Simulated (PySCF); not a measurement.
B3LYP has the VWN-RPA correlation part, as in Gaussian. 

All values below come from B3LYP-D3(BJ)/def2-TZVP (PySCF).

```python
import json, numpy as np
from pyscf import gto, dft
from fastk import lowrank_exchange
atoms = """
C     -0.026056    -0.259342     0.000001
N      1.101548    -0.053876    -0.000004
H     -1.075497    -0.450564     0.000005
"""
def scf(charge, spin, dm0=None):
    mol = gto.M(atom=atoms, basis='def2-tzvp', ecp={}, charge=charge, spin=spin, verbose=4, max_memory=5040)
    mf = dft.KS(mol, xc='b3lyp').density_fit(auxbasis="def2-universal-jkfit")
    mf.disp = 'd3bj'
    mf.grids.level = 3
    mf.conv_tol = 1e-8
    mf.max_cycle = 60
    mf.kernel(dm0)
    if not mf.converged:
        mf = mf.newton().run(mf.mo_coeff, mf.mo_occ).undo_soscf()
    return mf
mf = scf(0, 0)
lowrank_exchange(mf)  # same exchange matrices as the stock routine, built faster for response steps
e, occ = np.ravel(mf.mo_energy), np.ravel(mf.mo_occ)
ev = 27.211386245988
occupied, empty = np.sort(e[occ > 0]) * ev, np.sort(e[occ == 0]) * ev
print("highest occupied levels (eV):", np.round(occupied[-6:], 3))
print("lowest empty levels (eV):", np.round(empty[:6], 3))
res = dict(converged=bool(mf.converged), energy=mf.e_tot, dispersion=float(mf.get_dispersion()) if mf.do_disp() else 0.0, nlc=bool(mf.do_nlc()), nao=mf.mol.nao, cycles=mf.cycles,
           occupied=occupied[-8:].tolist(), empty=empty[:8].tolist(), dipole=mf.dip_moment().tolist(), s2=float(mf.spin_square()[0]),
           mulliken=mf.mulliken_pop(verbose=3)[1].tolist(), meta_lowdin=mf.mulliken_meta(verbose=3)[1].tolist())
mf.grids = dft.gen_grid.Grids(mf.mol).set(level=1).build()  # coarser grid for the response steps
res["stable_to_uks"] = bool(mf.stability(internal=False, external=True, return_status=True)[3])
for singlet, n in ((True, 6), (False, 3)):
    td = mf.TDA(); td.singlet = singlet; td.nstates = n; td.conv_tol = 1e-4; td.kernel(); td.analyze(verbose=3)
    res["singlets" if singlet else "triplets"] = dict(e=(td.e * ev).tolist(), converged=np.ravel(td.converged).tolist(), f=td.oscillator_strength().tolist() if singlet else None)
dm = mf.make_rdm1()
res["vertical"] = []
for charge, spin in [(1, 1)]:
    ion = scf(charge, spin, np.array([dm / 2, dm / 2]) if dm.ndim == 2 else dm.sum(0))
    res["vertical"].append(dict(charge=charge, spin=spin, energy=ion.e_tot, converged=bool(ion.converged), s2=float(ion.spin_square()[0]), homo=float(np.ravel(ion.mo_energy)[np.ravel(ion.mo_occ) > 0].max() * ev)))
json.dump(res, open("result.json", "w"))
```

Output (fastk is a local helper that only speeds up exchange builds; the second block of atomic charges is the meta-Löwdin one):

```
nuclear repulsion = 24.0414517054823
number of shells = 26
number of NR pGTOs = 100
number of NR cGTOs = 68
basis = def2-tzvp
ecp = {}

******** <class 'pyscf.df.df_jk.DFRKS'> ********
method = DFRKS
initial guess = minao
damping factor = 0
level_shift factor = 0
DIIS = <class 'pyscf.scf.diis.CDIIS'>
diis_start_cycle = 1
diis_space = 8
diis_damp = 0
SCF conv_tol = 1e-08
SCF conv_tol_grad = None
SCF max_cycles = 60
direct_scf = False
XC library pyscf.dft.libxc version 7.1.2
    S. Lehtola, C. Steigemann, M. J. T. Oliveira, and M. A. L. Marques,  SoftwareX 7, 1–5 (2018)
XC functionals = b3lyp
    P. J. Stephens, F. J. Devlin, C. F. Chabalowski, and M. J. Frisch,  J. Phys. Chem. 98, 11623 (1994)
radial grids:
    Treutler-Ahlrichs [JCP 102, 346 (1995); DOI:10.1063/1.469408] (M4) radial grids

becke partition: Becke, JCP 88, 2547 (1988); DOI:10.1063/1.454033
grids dens level: 3
symmetrized grids: False
small_rho_cutoff = 0
Initial guess from minao.
tot grids = 37832
******** <class 'pyscf.df.df.DF'> ********
auxbasis = def2-universal-jkfit
Calc dispersion correction with DFTD3.
Parameters: xc=b3lyp, version=d3bj, atm=False
init E= -93.5629445957579
  HOMO = -0.395321953988949  LUMO = -0.0420296810429778  gap/eV = 9.61357
cycle= 1 E= -93.4285017152186  delta_E= 0.134  |g|= 0.381  |ddm|= 1.46
  HOMO = -0.282124907301004  LUMO = 0.0127387744547538  gap/eV = 8.02365
cycle= 2 E= -93.2658223636028  delta_E= 0.163  |g|= 0.93  |ddm|= 0.743
  HOMO = -0.36025577617227  LUMO = 0.00654871805115706  gap/eV = 9.98126
cycle= 3 E= -93.464915635686  delta_E= -0.199  |g|= 0.057  |ddm|= 0.525
  HOMO = -0.377098302696628  LUMO = -0.0038480620459959  gap/eV = 10.15666
cycle= 4 E= -93.465611872352  delta_E= -0.000696  |g|= 0.0199  |ddm|= 0.0538
  HOMO = -0.373518137843099  LUMO = -0.000625235342918053  gap/eV = 10.14693
cycle= 5 E= -93.4657032700967  delta_E= -9.14e-05  |g|= 0.00112  |ddm|= 0.0121
  HOMO = -0.373550871004891  LUMO = -0.000689731019571921  gap/eV = 10.14607
cycle= 6 E= -93.4657036541578  delta_E= -3.84e-07  |g|= 0.000206  |ddm|= 0.000889
  HOMO = -0.373554551649583  LUMO = -0.000690332214589754  gap/eV = 10.14615
cycle= 7 E= -93.4657036637791  delta_E= -9.62e-09  |g|= 2.78e-05  |ddm|= 0.00015
  HOMO = -0.373556910371427  LUMO = -0.000692244568911687  gap/eV = 10.14616
Extra cycle  E= -93.4657036629004  delta_E= 8.79e-10  |g|= 7.01e-05  |ddm|= 4.57e-05
converged SCF energy = -93.4657036629004
highest occupied levels (eV): [-278.359  -25.37   -16.749  -10.665  -10.165  -10.165]
lowest empty levels (eV): [-0.019 -0.019  1.125  2.391  5.732  5.732]
Calc dispersion correction with DFTD3.
Parameters: xc=b3lyp, version=d3bj, atm=False
Dipole moment(X, Y, Z, Debye): -2.98161, -0.54329,  0.00001
 ** Mulliken atomic charges  **
charge of    0C =     -0.18032
charge of    1N =     -0.00916
charge of    2H =      0.18949
 ** Mulliken atomic charges  **
charge of    0C =     -0.01650
charge of    1N =     -0.16865
charge of    2H =      0.18515
tot grids = 12776
rhf_real2complex: lowest eigs of H = [0.30716245 0.31110222 0.3111198 ]
<class 'pyscf.df.df_jk.DFRKS'> wavefunction is stable in the real -> complex stability analysis
rhf_external: lowest eigs of H = [0.15352271 0.19796152 0.19796582]
<class 'pyscf.df.df_jk.DFRKS'> wavefunction is stable in the RHF/RKS -> UHF/UKS stability analysis

******** <class 'pyscf.tdscf.rks.TDA'> for <class 'pyscf.df.df_jk.DFRKS'> ********
nstates = 6 singlet
deg_eia_thresh = 1.000e-03
wfnsym = None
conv_tol = 0.0001
eigh lindep = 1e-12
eigh level_shift = 0
eigh max_cycle = 100

Excitation energies (eV)
[ 7.93295645  8.20256991  8.20257199  9.36050193  9.36050436 10.08043348]

** Singlet excitation energies and oscillator strengths **
Excited State   1:      7.93296 eV    156.29 nm  f=0.0000
Excited State   2:      8.20257 eV    151.15 nm  f=0.0000
Excited State   3:      8.20257 eV    151.15 nm  f=0.0000
Excited State   4:      9.36050 eV    132.45 nm  f=0.0260
Excited State   5:      9.36050 eV    132.45 nm  f=0.0260
Excited State   6:     10.08043 eV    122.99 nm  f=0.0058

******** <class 'pyscf.tdscf.rks.TDA'> for <class 'pyscf.df.df_jk.DFRKS'> ********
nstates = 3 triplet
deg_eia_thresh = 1.000e-03
wfnsym = None
conv_tol = 0.0001
eigh lindep = 1e-12
eigh level_shift = 0
eigh max_cycle = 100

Excitation energies (eV)
[6.40770234 6.9882305  6.98823445]

** Triplet excitation energies and oscillator strengths **
Excited State   1:      6.40770 eV    193.49 nm  f=0.0000
Excited State   2:      6.98823 eV    177.42 nm  f=0.0000
Excited State   3:      6.98823 eV    177.42 nm  f=0.0000

nuclear repulsion = 24.0414517054823
number of shells = 26
number of NR pGTOs = 100
number of NR cGTOs = 68
basis = def2-tzvp
ecp = {}

******** <class 'pyscf.df.df_jk.DFUKS'> ********
method = DFUKS
initial guess = minao
damping factor = 0
level_shift factor = 0
DIIS = <class 'pyscf.scf.diis.CDIIS'>
diis_start_cycle = 1
diis_space = 8
diis_damp = 0
SCF conv_tol = 1e-08
SCF conv_tol_grad = None
SCF max_cycles = 60
direct_scf = False
number electrons alpha = 7  beta = 6
XC library pyscf.dft.libxc version 7.1.2
    S. Lehtola, C. Steigemann, M. J. T. Oliveira, and M. A. L. Marques,  SoftwareX 7, 1–5 (2018)
XC functionals = b3lyp
    P. J. Stephens, F. J. Devlin, C. F. Chabalowski, and M. J. Frisch,  J. Phys. Chem. 98, 11623 (1994)
radial grids:
    Treutler-Ahlrichs [JCP 102, 346 (1995); DOI:10.1063/1.469408] (M4) radial grids

becke partition: Becke, JCP 88, 2547 (1988); DOI:10.1063/1.454033
grids dens level: 3
symmetrized grids: False
small_rho_cutoff = 0
tot grids = 37832
******** <class 'pyscf.df.df.DF'> ********
auxbasis = def2-universal-jkfit
Calc dispersion correction with DFTD3.
Parameters: xc=b3lyp, version=d3bj, atm=False
init E= -93.4657036629004
  alpha nocc = 7  HOMO = -0.373550243318074  LUMO = -0.000688854126505462

WARN: beta  nocc = 6  HOMO -0.373550321626432 >= LUMO -0.373550243318076

WARN: HOMO -0.373550243318074 >= LUMO -0.373550243318076

cycle= 1 E= -92.9048311684006  delta_E= 0.561  |g|= 0.304  |ddm|= 0.374
  alpha nocc = 7  HOMO = -0.87588468532024  LUMO = -0.433262795504931
  beta  nocc = 6  HOMO = -0.862066642928676  LUMO = -0.753575729764556
  HOMO = -0.862066642929  LUMO = -0.753575729765  gap/eV = 2.95219
cycle= 2 E= -92.9282570066189  delta_E= -0.0234  |g|= 0.278  |ddm|= 0.443
  alpha nocc = 7  HOMO = -0.773140392808314  LUMO = -0.36080044765431
  beta  nocc = 6  HOMO = -0.75294507826844  LUMO = -0.65775645515615
  HOMO = -0.752945078268  LUMO = -0.657756455156  gap/eV = 2.59021
cycle= 3 E= -92.95468234631  delta_E= -0.0264  |g|= 0.119  |ddm|= 0.187
  alpha nocc = 7  HOMO = -0.769198967498297  LUMO = -0.348072699859938
  beta  nocc = 6  HOMO = -0.755476169757111  LUMO = -0.643503903101337
  HOMO = -0.755476169757  LUMO = -0.643503903101  gap/eV = 3.04692
cycle= 4 E= -92.9606835751895  delta_E= -0.006  |g|= 0.0251  |ddm|= 0.0689
  alpha nocc = 7  HOMO = -0.765247296242411  LUMO = -0.344767261021775
  beta  nocc = 6  HOMO = -0.751545491449435  LUMO = -0.638235617670109
  HOMO = -0.751545491449  LUMO = -0.63823561767  gap/eV = 3.08332
cycle= 5 E= -92.9609615404033  delta_E= -0.000278  |g|= 0.000963  |ddm|= 0.0166
  alpha nocc = 7  HOMO = -0.765485685877984  LUMO = -0.344947758965206
  beta  nocc = 6  HOMO = -0.751709653838256  LUMO = -0.638239834828386
  HOMO = -0.751709653838  LUMO = -0.638239834828  gap/eV = 3.08767
cycle= 6 E= -92.9609627803828  delta_E= -1.24e-06  |g|= 0.000299  |ddm|= 0.00134
  alpha nocc = 7  HOMO = -0.765520540177164  LUMO = -0.344933051418368
  beta  nocc = 6  HOMO = -0.751696241287178  LUMO = -0.638234015607107
  HOMO = -0.751696241287  LUMO = -0.638234015607  gap/eV = 3.08746
cycle= 7 E= -92.9609629787931  delta_E= -1.98e-07  |g|= 0.000126  |ddm|= 0.00053
  alpha nocc = 7  HOMO = -0.76553136144427  LUMO = -0.344938577359842
  beta  nocc = 6  HOMO = -0.751682338819361  LUMO = -0.638233741137217
  HOMO = -0.751682338819  LUMO = -0.638233741137  gap/eV = 3.08709
cycle= 8 E= -92.9609630231312  delta_E= -4.43e-08  |g|= 4.8e-05  |ddm|= 0.000267
  alpha nocc = 7  HOMO = -0.765533001868838  LUMO = -0.344933739743556
  beta  nocc = 6  HOMO = -0.75167345798645  LUMO = -0.638230272949119
  HOMO = -0.751673457986  LUMO = -0.638230272949  gap/eV = 3.08695
cycle= 9 E= -92.9609630307486  delta_E= -7.62e-09  |g|= 9.94e-06  |ddm|= 0.000135
  alpha nocc = 7  HOMO = -0.765534535061502  LUMO = -0.34493553981774
  beta  nocc = 6  HOMO = -0.751674551372458  LUMO = -0.63823141901327
  HOMO = -0.751674551372  LUMO = -0.638231419013  gap/eV = 3.08694
Extra cycle  E= -92.9609630309415  delta_E= -1.93e-10  |g|= 5.02e-06  |ddm|= 1.33e-05
converged SCF energy = -92.9609630309415  <S^2> = 0.7517015  2S+1 = 2.0017008
```

Cost: very roughly 13 core-seconds.
